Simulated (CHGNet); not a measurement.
Zinc-blende HgSe

Level of theory: the machine-learned potential CHGNet-r²SCAN (trained on r²SCAN data).

Cell: relaxed at this level.

| Item | Value |
|---|---|
| equilibrium lattice constant a | 6.199 Å |
| volume per atom | 29.77 Å³/atom |

Measured, for comparison: lattice constant a 6.085 Å, equilibrium volume per atom 28.16 Å³/atom (293 K, not corrected to a static lattice; as tabulated in Cardona et al. (2009), arXiv:0908.2634). Computed (rounded) less measured: lattice constant a +1.9 %, equilibrium volume per atom +5.7 %.

A machine-learned potential is trained on density-functional data: it inherits that level's misses and adds fitting errors of its own.

Note: this model's volume lies 6 % above that of the starting cell (a measured, published or database cell).
